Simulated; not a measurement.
# H₂O (singlet): one geometry, many settings at distance O1–H2 = 2.065 Å, part 2 of 2

Gaussian basis; the settings change from run to run.

## (5) CCSD(T) on UHF/x2c-TZVPPall

Contents of in.yaml:

```yaml
crystal:
  periodic: [false, false, false]
  atoms:
    - {symbol: O, position_ang: [0.000000, -0.102945, 0.049089]}
    - {symbol: H, position_ang: [0.000000, 1.153294, -1.589840]}
    - {symbol: H, position_ang: [0.000000, 0.480783, 0.810639]}
basis:
  gaussian: {orbitals: x2c-TZVPPall}
magnetization: {spin_polarized: true, initial_magnetization: 0}
correlation: {method: ccsd_t, electrons: valence}
```

Launch:

```sh
$ dft run in.yaml --threads 1 --pin off --events-out ev --progress --plain --max-ram 2393MiB
```

What it wrote:

```text
Functional definition: HF
  name "HF"
  cite "Fock, Z. Phys. 61, 126 (1930) doi:10.1007/BF01340294"
  parent pbe
  exchange = exact_x
  correlation = 0
348 factors; integrals over basis functions are off by at most 1.3e-3 eV
mean field evaluation 1: about -2058.9173 eV, gradient 3.2e1 eV
mean field evaluation 2: about -2058.9167 eV, gradient 3.2e1 eV
mean field evaluation 4: about -2064.3785 eV, gradient 3.5e0 eV
mean field evaluation 8: about -2064.5202 eV, gradient 1.1e-1 eV
mean field evaluation 16: about -2065.1625 eV, gradient 4.0e0 eV
mean field evaluation 32: about -2067.4487 eV, gradient 4.3e-1 eV
mean field evaluation 64: about -2067.4352 eV, gradient 1.8e0 eV
mean field evaluation 96: about -2067.1470 eV, gradient 9.6e-6 eV
mean field evaluation 128: about -2067.1470 eV, gradient 1.9e-6 eV
mean field evaluation 160: about -2067.4576 eV, gradient 3.8e-3 eV
mean field evaluation 192: about -2067.4576 eV, gradient 2.0e-4 eV
mean field evaluation 224: about -2067.4544 eV, gradient 2.9e-1 eV
mean field evaluation 256: about -2057.8168 eV, gradient 3.6e-1 eV
mean field evaluation 288: about -2059.5504 eV, gradient 7.3e0 eV
mean field evaluation 320: about -2057.7833 eV, gradient 1.9e1 eV
mean field evaluation 352: about -2054.5152 eV, gradient 5.1e0 eV
mean field evaluation 384: about -2062.9975 eV, gradient 2.2e-1 eV
mean field evaluation 416: about -2067.1436 eV, gradient 5.8e-2 eV
mean field evaluation 448: about -2067.4571 eV, gradient 1.2e-1 eV
mean field evaluation 480: about -2067.1436 eV, gradient 5.8e-2 eV
mean field -2067.45757498 eV, -75.9776645074 hartree, gradient 6.9e-6 eV, S^2 0.934393; 13 other end points of the search recorded, 0 dependent functions left out
determinant -2067.45757498 eV, -75.9776645074 hartree, with singles and doubles -2073.44820579 eV, -76.1978161291 hartree
determinant -2067.14696138 eV, -75.9662496681 hartree, with singles and doubles -2073.01477385 eV, -76.1818877990 hartree
determinant -2067.45757498 eV, -75.9776645074 hartree, with singles and doubles -2073.51151229 eV, -76.2001426001 hartree
determinant -2067.14696138 eV, -75.9662496681 hartree, with singles and doubles -2073.00434386 eV, -76.1815045040 hartree
determinant -2064.52037605 eV, -75.8697244376 hartree, with singles and doubles -2073.48807928 eV, -76.1992814528 hartree
determinant -2064.52037605 eV, -75.8697244376 hartree, with singles and doubles -2073.41409407 eV, -76.1965625464 hartree
1 core orbitals not correlated: weight in the atoms' cores, before any rotation towards them, 1.000 or more for the frozen orbitals, at most 0.000 for the correlated occupied ones
reference -2067.45757498 eV, -75.9776645074 hartree; 4, 4 occupied and 54, 54 virtual orbitals, 348 factors
second order -5.53233460 eV of doubles, -0.00000000 eV of singles
cycle   1  -6.05393670 eV  change    6.1e-7 eV  update   2.8e-6
perturbative correction -0.22322725 eV, -0.0082034501 hartree
Total energy: -2073.73473893 eV, -76.2083460278 hartree
Relativity: scalar
```

Run time: 7 s. Hardware: 1 thread of Arm Neoverse V2, shared host.

From the report: ⟨S²⟩ of the determinant 0.934 (pure singlet: 0.00); correlation -6.2772 eV; T1 0.044; largest double amplitude 0.17. The determinant is far from a pure spin state, so its energy mixes those of several spin states (harmless only where they are near-degenerate, as at dissociation).

## (6) CISD/def2-SVPD

Contents of in.yaml:

```yaml
crystal:
  periodic: [false, false, false]
  atoms:
    - {symbol: O, position_ang: [0.000000, -0.102945, 0.049089]}
    - {symbol: H, position_ang: [0.000000, 1.153294, -1.589840]}
    - {symbol: H, position_ang: [0.000000, 0.480783, 0.810639]}
basis:
  gaussian: {orbitals: def2-SVPD}
correlation: {active_space: {ras: {orbitals: [5, 0, 34], electrons: 10, max_holes: 2, max_particles: 2}, fixed_orbitals: true}}
```

The command is unchanged.

What it wrote:

```text
Functional definition: HF
  name "HF"
  cite "Fock, Z. Phys. 61, 126 (1930) doi:10.1007/BF01340294"
  parent pbe
  exchange = exact_x
  correlation = 0
379 factors; integrals over basis functions are off by at most 1.2e-3 eV
mean field evaluation 1: about -2055.2499 eV, gradient 4.3e1 eV
mean field evaluation 2: about -2055.2505 eV, gradient 4.3e1 eV
mean field evaluation 4: about -2060.5603 eV, gradient 4.3e0 eV
mean field evaluation 8: about -2060.7158 eV, gradient 1.5e-1 eV
mean field evaluation 16: about -2054.3343 eV, gradient 4.5e1 eV
mean field -2060.71594437 eV, -75.7299141523 hartree, gradient 2.6e-6 eV, S^2 0.000000; 1 other end points of the search recorded, 0 dependent functions left out
reference -2060.71594437 eV, -75.7299141523 hartree; 5, 5 occupied and 34, 34 virtual orbitals, 379 factors
state -2067.88302548 eV, -75.9932995250 hartree
Total energy: -2067.88302548 eV, -75.9932995250 hartree
```

It took 0.69 s on 1 thread of Arm Neoverse V2, shared host.

From the report: 21,317 determinants.

## (7) BCCD on RHF/cc-pVTZ

Contents of in.yaml:

```yaml
crystal:
  periodic: [false, false, false]
  atoms:
    - {symbol: O, position_ang: [0.000000, -0.102945, 0.049089]}
    - {symbol: H, position_ang: [0.000000, 1.153294, -1.589840]}
    - {symbol: H, position_ang: [0.000000, 0.480783, 0.810639]}
basis:
  gaussian: {orbitals: cc-pVTZ}
magnetization: {spin_polarized: false}
correlation: {method: bccd, electrons: outside_noble_gas}
```

Same command.

What it wrote:

```text
Functional definition: HF
  name "HF"
  cite "Fock, Z. Phys. 61, 126 (1930) doi:10.1007/BF01340294"
  parent pbe
  exchange = exact_x
  correlation = 0
327 factors; integrals over basis functions are off by at most 1.5e-3 eV
mean field evaluation 1: about -2057.3405 eV, gradient 4.5e1 eV
mean field evaluation 2: about -2057.3403 eV, gradient 4.5e1 eV
mean field evaluation 4: about -2062.8300 eV, gradient 5.3e0 eV
mean field evaluation 8: about -2062.9670 eV, gradient 1.7e-1 eV
mean field evaluation 16: about -2054.7998 eV, gradient 6.4e1 eV
mean field -2062.96713369 eV, -75.8126438337 hartree, gradient 7.4e-7 eV, S^2 0.000000; 0 other end points of the search recorded, 0 dependent functions left out; unrestricted orbitals would lower it
mean field evaluation 32: about -2063.9416 eV, gradient 9.0e0 eV
unrestricted determinant -2065.91812833 eV, -75.9210908865 hartree, S^2 0.9341
1 core orbitals not correlated: weight in the atoms' cores, before any rotation towards them, 1.000 or more for the frozen orbitals, at most 0.000 for the correlated occupied ones
reference -2062.96713369 eV, -75.8126438337 hartree; 4, 4 occupied and 53, 53 virtual orbitals, 327 factors
second order -8.37174307 eV of doubles, -0.00000000 eV of singles
cycle   1  -8.05771909 eV  change   -5.7e-1 eV  update   9.9e-2
cycle   2  -8.43275367 eV  change   -3.8e-1 eV  update   6.3e-2
cycle   3  -8.71269117 eV  change   -2.8e-1 eV  update   4.2e-2
cycle   4  -8.88273362 eV  change   -1.7e-1 eV  update   2.3e-2
cycle   5  -8.89087920 eV  change   -8.1e-3 eV  update   5.6e-3
cycle   6  -8.88789236 eV  change    3.0e-3 eV  update   3.4e-3
cycle   7  -8.89618053 eV  change   -8.3e-3 eV  update   2.0e-3
cycle   8  -8.88998698 eV  change    6.2e-3 eV  update   8.6e-4
cycle   9  -8.89137428 eV  change   -1.4e-3 eV  update   3.2e-4
cycle  10  -8.89153493 eV  change   -1.6e-4 eV  update   7.9e-5
cycle  11  -8.89137556 eV  change    1.6e-4 eV  update   2.7e-5
cycle  12  -8.89140585 eV  change   -3.0e-5 eV  update   7.7e-6
cycle  13  -8.89140956 eV  change   -3.7e-6 eV  update   2.6e-6
cycle  14  -8.89140920 eV  change    3.7e-7 eV  update   6.0e-7
WARN: the results are in doubt because among natural orbitals full CI differs from the method by -0.141 eV
Total energy: -2071.85854288 eV, -76.1393970948 hartree
In doubt: among natural orbitals full CI differs from the method by -0.141 eV
```

Run time: 1.1 s. Hardware: 1 thread of Arm Neoverse V2, shared host.

From the report: correlation -8.8914 eV; largest double amplitude 0.41. Mind the lines of doubt at the end of the log.

## (8) NEVPT2(2,2)/STO-3G

in.yaml, as its differences from that of step 7:

```diff
@@ -7,4 +7,4 @@
 basis:
-  gaussian: {orbitals: cc-pVTZ}
-magnetization: {spin_polarized: false}
-correlation: {method: bccd, electrons: outside_noble_gas}
+  gaussian: {orbitals: STO-3G}
+correlation: {method: sc_nevpt2, electrons: outside_noble_gas, active_space: {window: {electrons: 2, orbitals: 2}}}
+accuracy: high
```

Same command.

What it wrote:

```text
Functional definition: HF
  name "HF"
  cite "Fock, Z. Phys. 61, 126 (1930) doi:10.1007/BF01340294"
  parent pbe
  exchange = exact_x
  correlation = 0
92 factors; integrals over basis functions are off by at most 3.3e-8 eV
mean field evaluation 1: about -2025.2469 eV, gradient 3.0e1 eV
mean field evaluation 2: about -2025.2586 eV, gradient 3.0e1 eV
mean field evaluation 4: about -2031.4159 eV, gradient 1.7e0 eV
mean field evaluation 8: about -2031.4231 eV, gradient 1.7e-3 eV
mean field -2031.42309107 eV, -74.6534216487 hartree, gradient 9.6e-9 eV, S^2 0.000000; 0 other end points of the search recorded, 0 dependent functions left out; unrestricted orbitals would lower it
reference -2031.42309107 eV, -74.6534216487 hartree; 5, 5 occupied and 2, 2 virtual orbitals, 92 factors
state -2036.50913172 eV, -74.8403301953 hartree
state -2036.50913172 eV, -74.8403301953 hartree; corrected -2036.98832223 eV, -74.8579401217 hartree
Total energy: -2036.98832223 eV, -74.8579401217 hartree
```

Run time: 0.06 s. Hardware: 1 thread of Arm Neoverse V2, shared host.

From the report: 4 determinants; active occupations 1.39, 0.61.

## (9) MP2 on RHF/cc-pVTZ

Contents of in.yaml:

```yaml
crystal:
  periodic: [false, false, false]
  atoms:
    - {symbol: O, position_ang: [0.000000, -0.102945, 0.049089]}
    - {symbol: H, position_ang: [0.000000, 1.153294, -1.589840]}
    - {symbol: H, position_ang: [0.000000, 0.480783, 0.810639]}
basis:
  gaussian: {orbitals: cc-pVTZ}
magnetization: {spin_polarized: false}
hamiltonian: {pseudopotentials: {relativity: none}}
correlation: {method: mp2, electrons: outside_noble_gas}
```

Same command.

What it wrote:

```text
Functional definition: HF
  name "HF"
  cite "Fock, Z. Phys. 61, 126 (1930) doi:10.1007/BF01340294"
  parent pbe
  exchange = exact_x
  correlation = 0
327 factors; integrals over basis functions are off by at most 1.5e-3 eV
mean field evaluation 1: about -2057.3405 eV, gradient 4.5e1 eV
mean field evaluation 2: about -2057.3403 eV, gradient 4.5e1 eV
mean field evaluation 4: about -2062.8300 eV, gradient 5.3e0 eV
mean field evaluation 8: about -2062.9670 eV, gradient 1.7e-1 eV
mean field -2062.96713369 eV, -75.8126438337 hartree, gradient 7.4e-7 eV, S^2 0.000000; 0 other end points of the search recorded, 0 dependent functions left out; unrestricted orbitals would lower it
mean field evaluation 16: about -2063.9416 eV, gradient 9.0e0 eV
unrestricted determinant -2065.91812833 eV, -75.9210908865 hartree, S^2 0.9341
1 core orbitals not correlated: weight in the atoms' cores, before any rotation towards them, 1.000 or more for the frozen orbitals, at most 0.000 for the correlated occupied ones
reference -2062.96713369 eV, -75.8126438337 hartree; 4, 4 occupied and 53, 53 virtual orbitals, 327 factors
second order -8.37174307 eV of doubles, -0.00000000 eV of singles
Total energy: -2071.33887676 eV, -76.1202997169 hartree
```

Run time: 0.21 s. Hardware: 1 thread of Arm Neoverse V2, shared host.

## (10) CCSD on UHF/cc-pVTZ

in.yaml, as its differences from that of step 9:

```diff
@@ -8,4 +8,3 @@
   gaussian: {orbitals: cc-pVTZ}
-magnetization: {spin_polarized: false}
-hamiltonian: {pseudopotentials: {relativity: none}}
-correlation: {method: mp2, electrons: outside_noble_gas}
+magnetization: {spin_polarized: true, initial_magnetization: 0}
+correlation: {method: ccsd, electrons: valence}
```

Launched as before.

What it wrote:

```text
Functional definition: HF
  name "HF"
  cite "Fock, Z. Phys. 61, 126 (1930) doi:10.1007/BF01340294"
  parent pbe
  exchange = exact_x
  correlation = 0
327 factors; integrals over basis functions are off by at most 1.5e-3 eV
mean field evaluation 1: about -2057.3405 eV, gradient 3.2e1 eV
mean field evaluation 2: about -2057.3403 eV, gradient 3.2e1 eV
mean field evaluation 4: about -2062.8300 eV, gradient 3.7e0 eV
mean field evaluation 8: about -2062.9670 eV, gradient 1.1e-1 eV
mean field evaluation 16: about -2063.6134 eV, gradient 4.1e0 eV
mean field evaluation 32: about -2065.9142 eV, gradient 4.1e-1 eV
mean field evaluation 64: about -2065.8967 eV, gradient 1.8e0 eV
mean field evaluation 96: about -2065.6142 eV, gradient 5.5e-6 eV
mean field evaluation 128: about -2065.1194 eV, gradient 7.4e0 eV
mean field evaluation 160: about -2065.9181 eV, gradient 1.1e-3 eV
mean field evaluation 192: about -2065.6105 eV, gradient 5.7e-1 eV
mean field evaluation 224: about -2058.5892 eV, gradient 3.8e-4 eV
mean field evaluation 256: about -2061.4573 eV, gradient 9.1e-1 eV
mean field evaluation 288: about -2057.7381 eV, gradient 4.5e-4 eV
mean field evaluation 320: about -2059.5661 eV, gradient 6.4e0 eV
mean field evaluation 352: about -2054.2820 eV, gradient 8.5e0 eV
mean field evaluation 384: about -2060.2077 eV, gradient 1.5e-1 eV
mean field evaluation 416: about -2056.9812 eV, gradient 1.7e1 eV
mean field evaluation 448: about -2065.9177 eV, gradient 1.1e-1 eV
mean field -2065.91812836 eV, -75.9210908876 hartree, gradient 6.7e-6 eV, S^2 0.934088; 13 other end points of the search recorded, 0 dependent functions left out
determinant -2065.91812836 eV, -75.9210908876 hartree, with singles and doubles -2071.91946365 eV, -76.1416358917 hartree
determinant -2065.61420957 eV, -75.9099220779 hartree, with singles and doubles -2071.50381285 eV, -76.1263610067 hartree
determinant -2065.91812836 eV, -75.9210908876 hartree, with singles and doubles -2071.98030227 eV, -76.1438716696 hartree
determinant -2065.61420957 eV, -75.9099220779 hartree, with singles and doubles -2071.49149883 eV, -76.1259084745 hartree
determinant -2062.96713369 eV, -75.8126438337 hartree, with singles and doubles -2071.95104540 eV, -76.1427964995 hartree
determinant -2062.96713369 eV, -75.8126438337 hartree, with singles and doubles -2071.87898434 eV, -76.1401483046 hartree
1 core orbitals not correlated: weight in the atoms' cores, before any rotation towards them, 1.000 or more for the frozen orbitals, at most 0.000 for the correlated occupied ones
reference -2065.91812836 eV, -75.9210908876 hartree; 4, 4 occupied and 53, 53 virtual orbitals, 327 factors
second order -5.55576822 eV of doubles, -0.00000000 eV of singles
cycle   1  -6.06217368 eV  change    2.3e-7 eV  update   2.5e-6
Total energy: -2071.98030204 eV, -76.1438716612 hartree
```

It took 5.5 s on 1 thread of Arm Neoverse V2, shared host.

From the report: ⟨S²⟩ of the determinant 0.934 (pure singlet: 0.00); correlation -6.0622 eV; T1 0.043; largest double amplitude 0.17. The determinant is far from a pure spin state, so its energy mixes those of several spin states (harmless only where they are near-degenerate, as at dissociation).

## (11) The runs in one table

 † marks a result that the program doubts.

```
                          level         correlated  functions  energy (eV)    time
                    CISD/STO-3G                all          7   -2036.9870  0.06 s
          BCCD on RHF/cc-pVTZ †  outside noble gas         58   -2071.8585   2.8 s
BCCD/STO-3G (on PBE orbitals) †  outside noble gas          7   -2037.2094   1.4 s
    CCSD(T) on UHF/x2c-TZVPPall            valence         59   -2073.7347     7 s
                 CISD/def2-SVPD                all         39   -2067.8830  0.69 s
          BCCD on RHF/cc-pVTZ †  outside noble gas         58   -2071.8585   1.1 s
             NEVPT2(2,2)/STO-3G  outside noble gas          7   -2036.9883  0.06 s
             MP2 on RHF/cc-pVTZ  outside noble gas         58   -2071.3389  0.21 s
            CCSD on UHF/cc-pVTZ            valence         58   -2071.9803   5.5 s
```

## (12) Summary of results

The summary covers parts 1 to 2.

| quantity | value |
| --- | --- |
| runs | 9 |
| quickest | CISD/STO-3G, 0.06 s |
| slowest | CCSD(T) on UHF/x2c-TZVPPall, 7 s |

What this shows: Total energies in different bases, with other cores or another treatment of relativity can't be set against each other. CCSD(T) on UHF/x2c-TZVPPall took 117 times as long as CISD/STO-3G; the jobs differ in more than the method.
